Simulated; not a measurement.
# LiH (singlet): wB97M-V, B2PLYP, RPA-PBE over a series of basis sets

Aim: see how these functionals change with the basis for LiH (singlet), beside the wave-function levels in the same sets.

Program: an electronic-structure code, Gaussian basis. Level of theory: all electrons in the functionals, frozen cores in the correlation of double hybrids and RPA. These are calculated values, not measurements.

Plan: wB97M-V, B2PLYP, RPA-PBE, at 6-31G; 6-31G*; cc-pVDZ; STO-3G; cc-pVQZ; cc-pVTZ.

21 further runs of the same task are left out: 10 for a known fault of the program, 1 that didn't finish, 10 set aside as unsound or not needed.

## 1. What is computed

The geometry is an MP2(full)/6-31G* stationary point (not a proven minimum).

2 atoms, charge 0, spin multiplicity 1.

Atoms are counted from 1 here; the program's logs count them from 0.

Bond lengths: Li1–H2 1.640 Å.

No dispersion term is added; wB97M-V holds VV10 nonlocal correlation.

## 2. wB97M-V, 6-31G

in.yaml

```yaml
crystal:
  periodic: [false, false, false]
  atoms:
    - {symbol: Li, position_ang: [0.000000, 0.000000, 0.000000]}
    - {symbol: H, position_ang: [0.000000, 0.000000, 1.640000]}
basis:
  gaussian: {orbitals: 6-31G}
hamiltonian: {xc: {name: wB97M-V}}
output: {orbitals: {seedname: orbitals}}
```

Command:

```
$ dft run in.yaml --threads 1 --pin off --events-out ev --progress --plain --max-ram 2502MiB
```

Log, cut to the lines that bear on the results:

```text
Functional definition: wB97M-V
  name "wB97M-V"
  cite "Mardirossian & Head-Gordon, J. Chem. Phys. 144, 214110 (2016) doi:10.1063/1.4952647"
  cite "Becke, J. Chem. Phys. 107, 8554 (1997) doi:10.1063/1.475007"
  cite "Vydrov & Van Voorhis, J. Chem. Phys. 133, 244103 (2010) doi:10.1063/1.3521275"
  # Of w^i u^j: cxij and so on, Table III.
[...]
  gx(w, u) = 1 - cx + cx01*u + cx10*w
  gss(w, u) = css00 + css04*u^4 + css10*w + css20*w^2 + css43*w^4*u^3
  gos(w, u) = cos00 + cos10*w + (cos20 + cos21*u)*w^2 + (cos60 + cos61*u)*w^6
[...]
      + integral(e_c_pw_mod_opposite_spin*gos(b97_w_opposite, b97_u_opposite)) + vv10(b, c)
158 factors; integrals over basis functions are off by at most 9.4e-5 eV
73 factors; integrals over basis functions are off by at most 5.1e-5 eV
[...]
mean field -219.22383596 eV, -8.0563273761 hartree, gradient 8.9e-6 eV, S^2 0.000000; 0 other end points of the search recorded, 0 dependent functions left out
reference -219.22388815 eV, -8.0563292943 hartree; 2, 2 occupied and 9, 9 virtual orbitals, 158 factors
Total energy: -219.22388815 eV, -8.0563292943 hartree
```

Wall time 0.76 s (1 thread of AMD EPYC 7R43, shared host).

## 3. wB97M-V, 6-31G*

Edit in.yaml of step 2 so:

```diff
@@ -6,3 +6,3 @@
 basis:
-  gaussian: {orbitals: 6-31G}
+  gaussian: {orbitals: "6-31G*"}
 hamiltonian: {xc: {name: wB97M-V}}
```

Same command.

Log, cut to the lines that bear on the results:

```text
Functional definition: wB97M-V
  name "wB97M-V"
  cite "Mardirossian & Head-Gordon, J. Chem. Phys. 144, 214110 (2016) doi:10.1063/1.4952647"
  cite "Becke, J. Chem. Phys. 107, 8554 (1997) doi:10.1063/1.475007"
  cite "Vydrov & Van Voorhis, J. Chem. Phys. 133, 244103 (2010) doi:10.1063/1.3521275"
  # Of w^i u^j: cxij and so on, Table III.
[...]
  gx(w, u) = 1 - cx + cx01*u + cx10*w
  gss(w, u) = css00 + css04*u^4 + css10*w + css20*w^2 + css43*w^4*u^3
  gos(w, u) = cos00 + cos10*w + (cos20 + cos21*u)*w^2 + (cos60 + cos61*u)*w^6
[...]
      + integral(e_c_pw_mod_opposite_spin*gos(b97_w_opposite, b97_u_opposite)) + vv10(b, c)
167 factors; their error is unknown
83 factors; integrals over basis functions are off by at most 5.9e-5 eV
[...]
mean field -219.24470038 eV, -8.0570941296 hartree, gradient 2.1e-6 eV, S^2 0.000000; 0 other end points of the search recorded, 0 dependent functions left out
reference -219.24475300 eV, -8.0570960632 hartree; 2, 2 occupied and 15, 15 virtual orbitals, 167 factors
Total energy: -219.24475300 eV, -8.0570960632 hartree
```

Run time: 0.79 s. Hardware: 1 thread of AMD EPYC 7R43, shared host.

## 4. wB97M-V, cc-pVDZ

Edit in.yaml of step 3 so:

```diff
@@ -6,3 +6,3 @@
 basis:
-  gaussian: {orbitals: "6-31G*"}
+  gaussian: {orbitals: cc-pVDZ}
 hamiltonian: {xc: {name: wB97M-V}}
```

Same command.

Log, cut to the lines that bear on the results:

```text
Functional definition: wB97M-V
  name "wB97M-V"
  cite "Mardirossian & Head-Gordon, J. Chem. Phys. 144, 214110 (2016) doi:10.1063/1.4952647"
  cite "Becke, J. Chem. Phys. 107, 8554 (1997) doi:10.1063/1.475007"
  cite "Vydrov & Van Voorhis, J. Chem. Phys. 133, 244103 (2010) doi:10.1063/1.3521275"
  # Of w^i u^j: cxij and so on, Table III.
[...]
  gx(w, u) = 1 - cx + cx01*u + cx10*w
  gss(w, u) = css00 + css04*u^4 + css10*w + css20*w^2 + css43*w^4*u^3
  gos(w, u) = cos00 + cos10*w + (cos20 + cos21*u)*w^2 + (cos60 + cos61*u)*w^6
[...]
      + integral(e_c_pw_mod_opposite_spin*gos(b97_w_opposite, b97_u_opposite)) + vv10(b, c)
183 factors; their error is unknown
102 factors; integrals over basis functions are off by at most 2.3e-5 eV
[...]
mean field -219.28142929 eV, -8.0584438921 hartree, gradient 1.9e-5 eV, S^2 0.000000; 0 other end points of the search recorded, 0 dependent functions left out
reference -219.28148912 eV, -8.0584460907 hartree; 2, 2 occupied and 17, 17 virtual orbitals, 183 factors
Total energy: -219.28148912 eV, -8.0584460907 hartree
```

Wall time 0.91 s (1 thread of AMD EPYC 7R43, shared host).

## 5. wB97M-V, STO-3G

Edit in.yaml of step 4 so:

```diff
@@ -6,3 +6,3 @@
 basis:
-  gaussian: {orbitals: cc-pVDZ}
+  gaussian: {orbitals: STO-3G}
 hamiltonian: {xc: {name: wB97M-V}}
```

The command is unchanged.

Log, cut to the lines that bear on the results:

```text
Functional definition: wB97M-V
  name "wB97M-V"
  cite "Mardirossian & Head-Gordon, J. Chem. Phys. 144, 214110 (2016) doi:10.1063/1.4952647"
  cite "Becke, J. Chem. Phys. 107, 8554 (1997) doi:10.1063/1.475007"
  cite "Vydrov & Van Voorhis, J. Chem. Phys. 133, 244103 (2010) doi:10.1063/1.3521275"
  # Of w^i u^j: cxij and so on, Table III.
[...]
  gx(w, u) = 1 - cx + cx01*u + cx10*w
  gss(w, u) = css00 + css04*u^4 + css10*w + css20*w^2 + css43*w^4*u^3
  gos(w, u) = cos00 + cos10*w + (cos20 + cos21*u)*w^2 + (cos60 + cos61*u)*w^6
[...]
      + integral(e_c_pw_mod_opposite_spin*gos(b97_w_opposite, b97_u_opposite)) + vv10(b, c)
69 factors; integrals over basis functions are off by at most 1.8e-3 eV
39 factors; integrals over basis functions are off by at most 4.8e-5 eV
[...]
mean field -216.05223804 eV, -7.9397733025 hartree, gradient 4.5e-6 eV, S^2 0.000000; 0 other end points of the search recorded, 0 dependent functions left out
reference -216.05228143 eV, -7.9397748972 hartree; 2, 2 occupied and 4, 4 virtual orbitals, 69 factors
Total energy: -216.05228143 eV, -7.9397748972 hartree
```

Wall time 0.66 s (1 thread of AMD EPYC 7R43, shared host).

## 6. wB97M-V, cc-pVQZ

Edit in.yaml of step 5 so:

```diff
@@ -6,3 +6,3 @@
 basis:
-  gaussian: {orbitals: STO-3G}
+  gaussian: {orbitals: cc-pVQZ}
 hamiltonian: {xc: {name: wB97M-V}}
```

Launched as before.

Log, cut to the lines that bear on the results:

```text
Functional definition: wB97M-V
  name "wB97M-V"
  cite "Mardirossian & Head-Gordon, J. Chem. Phys. 144, 214110 (2016) doi:10.1063/1.4952647"
  cite "Becke, J. Chem. Phys. 107, 8554 (1997) doi:10.1063/1.475007"
  cite "Vydrov & Van Voorhis, J. Chem. Phys. 133, 244103 (2010) doi:10.1063/1.3521275"
  # Of w^i u^j: cxij and so on, Table III.
[...]
  gx(w, u) = 1 - cx + cx01*u + cx10*w
  gss(w, u) = css00 + css04*u^4 + css10*w + css20*w^2 + css43*w^4*u^3
  gos(w, u) = cos00 + cos10*w + (cos20 + cos21*u)*w^2 + (cos60 + cos61*u)*w^6
[...]
      + integral(e_c_pw_mod_opposite_spin*gos(b97_w_opposite, b97_u_opposite)) + vv10(b, c)
221 factors; their error is unknown
127 factors; integrals over basis functions are off by at most 4.7e-5 eV
[...]
mean field -219.40052714 eV, -8.0628206572 hartree, gradient 7.6e-5 eV, S^2 0.000000; 0 other end points of the search recorded, 0 dependent functions left out
reference -219.40058673 eV, -8.0628228473 hartree; 2, 2 occupied and 83, 83 virtual orbitals, 221 factors
Total energy: -219.40058673 eV, -8.0628228473 hartree
```

It took 1.9 s on 1 thread of AMD EPYC 7R43, shared host.

## 7. wB97M-V, cc-pVTZ

Edit in.yaml of step 6 so:

```diff
@@ -6,4 +6,4 @@
 basis:
-  gaussian: {orbitals: cc-pVQZ}
+  gaussian: {orbitals: cc-pVTZ}
 hamiltonian: {xc: {name: wB97M-V}}
-output: {orbitals: {seedname: orbitals}}
+output: {forces: true, orbitals: {seedname: orbitals}}
```

Same command.

Log, cut to the lines that bear on the results:

```text
Functional definition: wB97M-V
  name "wB97M-V"
  cite "Mardirossian & Head-Gordon, J. Chem. Phys. 144, 214110 (2016) doi:10.1063/1.4952647"
  cite "Becke, J. Chem. Phys. 107, 8554 (1997) doi:10.1063/1.475007"
  cite "Vydrov & Van Voorhis, J. Chem. Phys. 133, 244103 (2010) doi:10.1063/1.3521275"
  # Of w^i u^j: cxij and so on, Table III.
[...]
  gx(w, u) = 1 - cx + cx01*u + cx10*w
  gss(w, u) = css00 + css04*u^4 + css10*w + css20*w^2 + css43*w^4*u^3
  gos(w, u) = cos00 + cos10*w + (cos20 + cos21*u)*w^2 + (cos60 + cos61*u)*w^6
[...]
      + integral(e_c_pw_mod_opposite_spin*gos(b97_w_opposite, b97_u_opposite)) + vv10(b, c)
188 factors; their error is unknown
121 factors; integrals over basis functions are off by at most 4.5e-5 eV
[...]
mean field -219.37746546 eV, -8.0619731564 hartree, gradient 7.5e-5 eV, S^2 0.000000; 0 other end points of the search recorded, 0 dependent functions left out
[...]
reference -219.37752089 eV, -8.0619751933 hartree; 2, 2 occupied and 42, 42 virtual orbitals, 188 factors
Total energy: -219.37752089 eV, -8.0619751933 hartree
Atom 0 at     0.000000     0.000000     0.000000 Å, force     0.000000    -0.000000     0.281009 eV/Å
Atom 1 at     0.000000     0.000000     1.640000 Å, force    -0.000000     0.000000    -0.281009 eV/Å
Dipole moment:     0.000000    -0.000000    -1.213929 e Å
```

Run time: 1.4 s. Hardware: 1 thread of AMD EPYC 7R43, shared host.

## 8. B2PLYP, 6-31G

in.yaml

```yaml
crystal:
  periodic: [false, false, false]
  atoms:
    - {symbol: Li, position_ang: [0.000000, 0.000000, 0.000000]}
    - {symbol: H, position_ang: [0.000000, 0.000000, 1.640000]}
basis:
  gaussian: {orbitals: 6-31G}
hamiltonian: {xc: {name: B2PLYP}}
correlation: {electrons: outside_noble_gas}
```

Same command.

Log, cut to the lines that bear on the results:

```text
Functional definition: B2PLYP
  name "B2PLYP"
  cite "Grimme, J. Chem. Phys. 124, 034108 (2006) doi:10.1063/1.2148954"
  cite "Becke, Phys. Rev. A 38, 3098 (1988) doi:10.1103/PhysRevA.38.3098"
  cite "Lee, Yang & Parr, Phys. Rev. B 37, 785 (1988) doi:10.1103/PhysRevB.37.785"
[...]
158 factors; integrals over basis functions are off by at most 9.4e-5 eV
[...]
mean field -218.83410417 eV, -8.0420049973 hartree, gradient 1.1e-6 eV, S^2 0.000000; 0 other end points of the search recorded, 0 dependent functions left out
1 core orbitals not correlated: weight in the atoms' cores, before any rotation towards them, 1.000 or more for the frozen orbitals, at most 0.000 for the correlated occupied ones
reference -218.83423595 eV, -8.0420098399 hartree; 1, 1 occupied and 9, 9 virtual orbitals, 158 factors
second order -0.45868048 eV of doubles, -0.00000000 eV of singles
Total energy: -218.95807968 eV, -8.0465610131 hartree
```

Run time: 0.31 s. Hardware: 1 thread of AMD EPYC 7R43, shared host.

## 9. B2PLYP, 6-31G*

Edit in.yaml of step 8 so:

```diff
@@ -6,3 +6,3 @@
 basis:
-  gaussian: {orbitals: 6-31G}
+  gaussian: {orbitals: "6-31G*"}
 hamiltonian: {xc: {name: B2PLYP}}
```

The command is unchanged.

Log, cut to the lines that bear on the results:

```text
Functional definition: B2PLYP
  name "B2PLYP"
  cite "Grimme, J. Chem. Phys. 124, 034108 (2006) doi:10.1063/1.2148954"
  cite "Becke, Phys. Rev. A 38, 3098 (1988) doi:10.1103/PhysRevA.38.3098"
  cite "Lee, Yang & Parr, Phys. Rev. B 37, 785 (1988) doi:10.1103/PhysRevB.37.785"
[...]
173 factors; integrals over basis functions are off by at most 3.2e-4 eV
[...]
mean field -218.86417633 eV, -8.0431101287 hartree, gradient 7.6e-6 eV, S^2 0.000000; 0 other end points of the search recorded, 0 dependent functions left out
1 core orbitals not correlated: weight in the atoms' cores, before any rotation towards them, 1.000 or more for the frozen orbitals, at most 0.000 for the correlated occupied ones
reference -218.86431048 eV, -8.0431150585 hartree; 1, 1 occupied and 15, 15 virtual orbitals, 173 factors
second order -0.54340135 eV of doubles, -0.00000000 eV of singles
Total energy: -219.01102884 eV, -8.0485068590 hartree
```

It took 0.33 s on 1 thread of AMD EPYC 7R43, shared host.

## 10. B2PLYP, cc-pVDZ

Edit in.yaml of step 9 so:

```diff
@@ -6,3 +6,3 @@
 basis:
-  gaussian: {orbitals: "6-31G*"}
+  gaussian: {orbitals: cc-pVDZ}
 hamiltonian: {xc: {name: B2PLYP}}
```

Launched as before.

Log, cut to the lines that bear on the results:

```text
Functional definition: B2PLYP
  name "B2PLYP"
  cite "Grimme, J. Chem. Phys. 124, 034108 (2006) doi:10.1063/1.2148954"
  cite "Becke, Phys. Rev. A 38, 3098 (1988) doi:10.1103/PhysRevA.38.3098"
  cite "Lee, Yang & Parr, Phys. Rev. B 37, 785 (1988) doi:10.1103/PhysRevB.37.785"
[...]
172 factors; integrals over basis functions are off by at most 7.1e-4 eV
[...]
mean field -218.92382211 eV, -8.0453020706 hartree, gradient 8.5e-6 eV, S^2 0.000000; 0 other end points of the search recorded, 0 dependent functions left out
1 core orbitals not correlated: weight in the atoms' cores, before any rotation towards them, 1.000 or more for the frozen orbitals, at most 0.000 for the correlated occupied ones
reference -218.92395611 eV, -8.0453069950 hartree; 1, 1 occupied and 17, 17 virtual orbitals, 172 factors
second order -0.76747043 eV of doubles, -0.00000000 eV of singles
Total energy: -219.13117313 eV, -8.0529220799 hartree
```

Run time: 0.39 s. Hardware: 1 thread of AMD EPYC 7R43, shared host.

[end of part 1 of 2]
